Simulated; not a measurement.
**BH₄O (doublet): one geometry, many settings at distance O1–H3 along a hydrogen transfer = 1.225 Å**

What do other methods and options give for BH₄O (doublet) at this geometry, and how long do they take?

Method: the settings change from run to run; program: unnamed code, Gaussian basis.

6 further runs of the same task are left out: 1 for a mislabelled method, 4 that didn't finish, 1 set aside as unsound or not needed.

**1. What is computed**

The geometry derives from fragments relaxed apart (PBE0/def2-TZVP) and kept rigid, so it is no stationary point. A hydrogen atom is moved between rigid fragments.

6 atoms, charge 0, spin multiplicity 2.

Atoms are counted from 1 here; the program's logs count them from 0.

Bond lengths: O1–H2 0.960 Å, O1–H3 1.225 Å, B4–H5 1.191 Å, B4–H6 1.191 Å. Angles: H2–O1–H3 105.1°, H5–B4–H6 129.4°.

**2. CASSCF(7,6)/6-31G**

The input, in.yaml:

```yaml
crystal:
  periodic: [false, false, false]
  atoms:
    - {symbol: O, position_ang: [-1.208435, -0.030281, 0.000000]}
    - {symbol: H, position_ang: [-1.457745, 0.896295, 0.000000]}
    - {symbol: H, position_ang: [0.016565, -0.030281, 0.000000]}
    - {symbol: B, position_ang: [1.540565, -0.030281, 0.000000]}
    - {symbol: H, position_ang: [2.049638, -0.030281, 1.077008]}
    - {symbol: H, position_ang: [2.049637, -0.030281, -1.077009]}
basis:
  gaussian: {orbitals: 6-31G}
magnetization: {spin_polarized: false, initial_magnetization: 1}
hamiltonian: {pseudopotentials: {relativity: none}}
correlation: {active_space: {window: {electrons: 7, orbitals: 6}, states: [{multiplicity: 2, weights: [0.5, 0.5, 1]}], root: 0}}
```

Started as:

```sh
$ dft run in.yaml --threads 1 --pin off --events-out ev --progress --plain --max-ram 2393MiB
```

The log of the run:

```text
Functional definition: HF
  name "HF"
  cite "Fock, Z. Phys. 61, 126 (1930) doi:10.1007/BF01340294"
  parent pbe
  exchange = exact_x
  correlation = 0
545 factors; integrals over basis functions are off by at most 1.8e-7 eV
mean field evaluation 1: about -2763.8019 eV, gradient 3.3e1 eV
mean field evaluation 2: about -2763.7997 eV, gradient 3.3e1 eV
mean field evaluation 4: about -2766.8265 eV, gradient 2.0e0 eV
mean field evaluation 8: about -2766.8555 eV, gradient 9.7e-2 eV
mean field evaluation 16: about -2765.2331 eV, gradient 2.2e0 eV
mean field evaluation 32: about -2765.2574 eV, gradient 6.1e-4 eV
mean field -2766.85564951 eV, -101.6800696775 hartree, gradient 1.5e-6 eV, S^2 0.750000; 4 other end points of the search recorded, 0 dependent functions left out
reference -2766.85564951 eV, -101.6800696775 hartree; 9, 8 occupied and 17, 18 virtual orbitals, 545 factors
state -2767.72788553 eV, -101.7121237599 hartree
state -2766.07070691 eV, -101.6512235687 hartree
state -2765.73395301 eV, -101.6388480914 hartree
Total energy: -2767.72788553 eV, -101.7121237599 hartree
```

Wall time 0.87 s (1 thread of Arm Neoverse V2, shared host).

From the report: 300 determinants; active occupations (of the averaged states) 1.99, 1.95, 1.50, 1.26, 0.26, 0.04.

**3. NEVPT2(3,4)/6-31G***

Changes to in.yaml since step 2:

```diff
@@ -10,5 +10,4 @@
 basis:
-  gaussian: {orbitals: 6-31G}
+  gaussian: {orbitals: "6-31G*"}
 magnetization: {spin_polarized: false, initial_magnetization: 1}
-hamiltonian: {pseudopotentials: {relativity: none}}
-correlation: {active_space: {window: {electrons: 7, orbitals: 6}, states: [{multiplicity: 2, weights: [0.5, 0.5, 1]}], root: 0}}
+correlation: {method: sc_nevpt2, electrons: all, active_space: {window: {electrons: 3, orbitals: 4}}}
```

Launched as before.

The log of the run:

```text
Functional definition: HF
  name "HF"
  cite "Fock, Z. Phys. 61, 126 (1930) doi:10.1007/BF01340294"
  parent pbe
  exchange = exact_x
  correlation = 0
392 factors; integrals over basis functions are off by at most 8.7e-4 eV
mean field evaluation 1: about -2764.6032 eV, gradient 3.4e1 eV
mean field evaluation 2: about -2764.6186 eV, gradient 3.4e1 eV
mean field evaluation 4: about -2767.6728 eV, gradient 2.3e0 eV
mean field evaluation 8: about -2767.7069 eV, gradient 8.7e-2 eV
mean field evaluation 16: about -2766.0074 eV, gradient 3.6e-2 eV
mean field evaluation 32: about -2766.0074 eV, gradient 3.6e-2 eV
mean field -2767.70704975 eV, -101.7113580590 hartree, gradient 7.1e-6 eV, S^2 0.750000; 4 other end points of the search recorded, 0 dependent functions left out
reference -2767.70704975 eV, -101.7113580590 hartree; 9, 8 occupied and 29, 30 virtual orbitals, 392 factors
state -2768.68840585 eV, -101.7474222307 hartree
state -2768.68840585 eV, -101.7474222307 hartree; corrected -2775.12832323 eV, -101.9840848293 hartree
Total energy: -2775.12832323 eV, -101.9840848293 hartree
```

Run time: 1.3 s. Hardware: 1 thread of Arm Neoverse V2, shared host.

From the report: 24 determinants; active occupations 1.96, 1.00, 0.04, 0.00.

**4. HF/cc-pVDZ**

Changes to in.yaml since step 3:

```diff
@@ -10,4 +10,5 @@
 basis:
-  gaussian: {orbitals: "6-31G*"}
-magnetization: {spin_polarized: false, initial_magnetization: 1}
-correlation: {method: sc_nevpt2, electrons: all, active_space: {window: {electrons: 3, orbitals: 4}}}
+  gaussian: {orbitals: cc-pVDZ}
+magnetization: {spin_polarized: true, initial_magnetization: 1}
+hamiltonian: {xc: hf}
+output: {forces: true, orbitals: {seedname: orbitals}}
```

Launched as before.

The log of the run:

```text
Functional definition: HF
  name "HF"
  cite "Fock, Z. Phys. 61, 126 (1930) doi:10.1007/BF01340294"
  parent pbe
  exchange = exact_x
  correlation = 0
433 factors; integrals over basis functions are off by at most 1.4e-3 eV
mean field evaluation 1: about -2765.2619 eV, gradient 2.5e1 eV
mean field evaluation 2: about -2765.2864 eV, gradient 2.5e1 eV
mean field evaluation 4: about -2768.3492 eV, gradient 2.8e0 eV
mean field evaluation 8: about -2768.5090 eV, gradient 3.1e-1 eV
mean field evaluation 16: about -2758.2865 eV, gradient 3.0e1 eV
mean field -2768.51337365 eV, -101.7409899158 hartree, gradient 5.6e-5 eV, S^2 0.793213; 0 other end points of the search recorded, 0 dependent functions left out
the calculation of the forces begins
reference -2768.51337365 eV, -101.7409899158 hartree; 9, 8 occupied and 39, 40 virtual orbitals, 433 factors
Total energy: -2768.51337365 eV, -101.7409899158 hartree
Atom 0 at    -1.208435    -0.030281     0.000000 Å, force     1.158410     0.072109    -0.000000 eV/Å
Atom 1 at    -1.457745     0.896295     0.000000 Å, force     0.480896    -0.318439    -0.000000 eV/Å
Atom 2 at     0.016565    -0.030281     0.000000 Å, force    -1.318675     0.198580     0.000000 eV/Å
Atom 3 at     1.540565    -0.030281     0.000000 Å, force    -0.504041     0.064098    -0.000000 eV/Å
Atom 4 at     2.049638    -0.030281     1.077008 Å, force     0.091705    -0.008174    -0.036654 eV/Å
Atom 5 at     2.049637    -0.030281    -1.077009 Å, force     0.091705    -0.008174     0.036654 eV/Å
Dipole moment:     0.357949     0.315558     0.000000 e Å
```

Run time: 0.33 s. Hardware: 1 thread of Arm Neoverse V2, shared host.

From the report: ⟨S²⟩ of the determinant 0.793 (pure doublet: 0.75).

**5. CCSDT on UHF/STO-3G**

Changes to in.yaml since step 4:

```diff
@@ -10,5 +10,4 @@
 basis:
-  gaussian: {orbitals: cc-pVDZ}
+  gaussian: {orbitals: STO-3G}
 magnetization: {spin_polarized: true, initial_magnetization: 1}
-hamiltonian: {xc: hf}
-output: {forces: true, orbitals: {seedname: orbitals}}
+correlation: {method: ccsdt, electrons: all, diis_vectors: 1}
```

Same command.

The log of the run:

```text
Functional definition: HF
  name "HF"
  cite "Fock, Z. Phys. 61, 126 (1930) doi:10.1007/BF01340294"
  parent pbe
  exchange = exact_x
  correlation = 0
218 factors; integrals over basis functions are off by at most 5.0e-8 eV
mean field evaluation 1: about -2727.2172 eV, gradient 1.9e1 eV
mean field evaluation 2: about -2727.2701 eV, gradient 1.9e1 eV
mean field evaluation 4: about -2730.7227 eV, gradient 2.9e0 eV
mean field evaluation 8: about -2730.9214 eV, gradient 5.0e-2 eV
mean field evaluation 16: about -2730.6674 eV, gradient 2.9e0 eV
mean field evaluation 32: about -2729.5875 eV, gradient 2.7e-1 eV
mean field evaluation 64: about -2728.6741 eV, gradient 2.1e0 eV
mean field evaluation 96: about -2728.2811 eV, gradient 5.1e-1 eV
mean field evaluation 128: about -2728.3021 eV, gradient 4.8e-2 eV
mean field evaluation 160: about -2728.3022 eV, gradient 5.1e-2 eV
mean field evaluation 192: about -2729.5831 eV, gradient 5.2e-4 eV
mean field -2730.91775239 eV, -100.3593763176 hartree, gradient 3.2e-6 eV, S^2 0.808550; 6 other end points of the search recorded, 0 dependent functions left out
determinant -2730.91775239 eV, -100.3593763176 hartree, with singles and doubles -2733.54575421 eV, -100.4559536034 hartree
determinant -2729.58310594 eV, -100.3103289655 hartree, with singles and doubles -2732.02791358 eV, -100.4001739891 hartree
reference -2730.91775239 eV, -100.3593763176 hartree; 9, 8 occupied and 5, 6 virtual orbitals, 218 factors
second order -1.72998207 eV of doubles, -0.00000000 eV of singles
cycle   1  -2.24655017 eV  change   -5.2e-1 eV  update   6.1e-2
cycle   2  -2.59449079 eV  change   -3.5e-1 eV  update   3.1e-2
cycle   3  -2.64587472 eV  change   -5.1e-2 eV  update   1.1e-2
cycle   4  -2.65709719 eV  change   -1.1e-2 eV  update   5.2e-3
cycle   5  -2.65414483 eV  change    3.0e-3 eV  update   2.4e-3
cycle   6  -2.65298079 eV  change    1.2e-3 eV  update   1.6e-3
cycle   7  -2.65265599 eV  change    3.2e-4 eV  update   1.1e-3
cycle   8  -2.65267848 eV  change   -2.2e-5 eV  update   7.5e-4
cycle   9  -2.65283607 eV  change   -1.6e-4 eV  update   5.9e-4
cycle  10  -2.65297610 eV  change   -1.4e-4 eV  update   4.7e-4
cycle  11  -2.65312589 eV  change   -1.5e-4 eV  update   3.4e-4
cycle  12  -2.65327309 eV  change   -1.5e-4 eV  update   2.5e-4
cycle  13  -2.65335788 eV  change   -8.5e-5 eV  update   2.1e-4
cycle  14  -2.65342252 eV  change   -6.5e-5 eV  update   1.7e-4
cycle  15  -2.65348388 eV  change   -6.1e-5 eV  update   1.2e-4
cycle  16  -2.65353407 eV  change   -5.0e-5 eV  update   9.8e-5
cycle  17  -2.65355961 eV  change   -2.6e-5 eV  update   8.4e-5
cycle  18  -2.65358176 eV  change   -2.2e-5 eV  update   6.8e-5
cycle  19  -2.65360236 eV  change   -2.1e-5 eV  update   5.4e-5
cycle  20  -2.65361713 eV  change   -1.5e-5 eV  update   4.7e-5
cycle  21  -2.65362480 eV  change   -7.7e-6 eV  update   4.2e-5
cycle  22  -2.65363191 eV  change   -7.1e-6 eV  update   3.5e-5
cycle  23  -2.65363853 eV  change   -6.6e-6 eV  update   3.0e-5
cycle  24  -2.65364270 eV  change   -4.2e-6 eV  update   2.7e-5
cycle  25  -2.65364507 eV  change   -2.4e-6 eV  update   2.5e-5
cycle  26  -2.65364736 eV  change   -2.3e-6 eV  update   2.2e-5
cycle  27  -2.65364947 eV  change   -2.1e-6 eV  update   1.9e-5
cycle  28  -2.65365067 eV  change   -1.2e-6 eV  update   1.8e-5
cycle  29  -2.65365140 eV  change   -7.4e-7 eV  update   1.6e-5
cycle  30  -2.65365218 eV  change   -7.7e-7 eV  update   1.4e-5
cycle  31  -2.65365286 eV  change   -6.9e-7 eV  update   1.3e-5
cycle  32  -2.65365322 eV  change   -3.6e-7 eV  update   1.2e-5
cycle  33  -2.65365350 eV  change   -2.8e-7 eV  update   1.0e-5
cycle  34  -2.65365374 eV  change   -2.4e-7 eV  update   9.2e-6
cycle  35  -2.65365396 eV  change   -2.2e-7 eV  update   8.4e-6
cycle  36  -2.65365412 eV  change   -1.6e-7 eV  update   7.7e-6
cycle  37  -2.65365421 eV  change   -9.8e-8 eV  update   6.9e-6
cycle  38  -2.65365432 eV  change   -1.0e-7 eV  update   6.1e-6
cycle  39  -2.65365443 eV  change   -1.1e-7 eV  update   5.6e-6
cycle  40  -2.65365444 eV  change   -1.6e-8 eV  update   5.1e-6
cycle  41  -2.65365450 eV  change   -5.9e-8 eV  update   4.6e-6
cycle  42  -2.65365456 eV  change   -5.5e-8 eV  update   4.1e-6
cycle  43  -2.65365459 eV  change   -2.8e-8 eV  update   3.7e-6
cycle  44  -2.65365460 eV  change   -1.5e-8 eV  update   3.4e-6
cycle  45  -2.65365461 eV  change   -9.8e-9 eV  update   3.0e-6
cycle  46  -2.65365461 eV  change   -3.9e-9 eV  update   2.7e-6
cycle  47  -2.65365464 eV  change   -2.4e-8 eV  update   2.5e-6
cycle  48  -2.65365464 eV  change   -5.2e-9 eV  update   2.3e-6
cycle  49  -2.65365467 eV  change   -2.3e-8 eV  update   2.0e-6
Total energy: -2733.57140705 eV, -100.4568963279 hartree
```

Wall time 1.6 s (1 thread of Arm Neoverse V2, shared host).

From the report: ⟨S²⟩ of the determinant 0.809 (pure doublet: 0.75); correlation -2.6537 eV; T1 0.012; largest double amplitude 0.08.

**6. NEVPT2(9,6)/6-31G***

Changes to in.yaml since step 5:

```diff
@@ -10,4 +10,6 @@
 basis:
-  gaussian: {orbitals: STO-3G}
-magnetization: {spin_polarized: true, initial_magnetization: 1}
-correlation: {method: ccsdt, electrons: all, diis_vectors: 1}
+  gaussian: {orbitals: "6-31G*"}
+magnetization: {spin_polarized: false, initial_magnetization: 1}
+correlation: {method: sc_nevpt2, electrons: outside_noble_gas, active_space: {window: {electrons: 9, orbitals: 6}}}
+accuracy: high
+scf: {lower_state_search: light}
```

Launched as before.

The log of the run:

```text
Functional definition: HF
  name "HF"
  cite "Fock, Z. Phys. 61, 126 (1930) doi:10.1007/BF01340294"
  parent pbe
  exchange = exact_x
  correlation = 0
757 factors; integrals over basis functions are off by at most 2.9e-9 eV
mean field evaluation 1: about -2764.5952 eV, gradient 3.4e1 eV
mean field evaluation 2: about -2764.6173 eV, gradient 3.4e1 eV
mean field evaluation 4: about -2767.6722 eV, gradient 2.3e0 eV
mean field evaluation 8: about -2767.7069 eV, gradient 8.5e-2 eV
mean field evaluation 16: about -2763.4422 eV, gradient 3.0e1 eV
mean field evaluation 32: about -2767.6847 eV, gradient 8.6e-1 eV
mean field -2767.70706431 eV, -101.7113585940 hartree, gradient 6.8e-8 eV, S^2 0.750000; 4 other end points of the search recorded, 0 dependent functions left out
reference -2767.70706431 eV, -101.7113585940 hartree; 9, 8 occupied and 29, 30 virtual orbitals, 757 factors
state -2768.65801423 eV, -101.7463053591 hartree
state -2768.65801423 eV, -101.7463053591 hartree; corrected -2774.60484647 eV, -101.9648474129 hartree
Total energy: -2774.60484647 eV, -101.9648474129 hartree
```

Wall time 1.5 s (1 thread of Arm Neoverse V2, shared host).

From the report: 55 determinants; active occupations 2.00, 2.00, 2.00, 1.96, 1.00, 0.04.

[end of part 1 of 2]
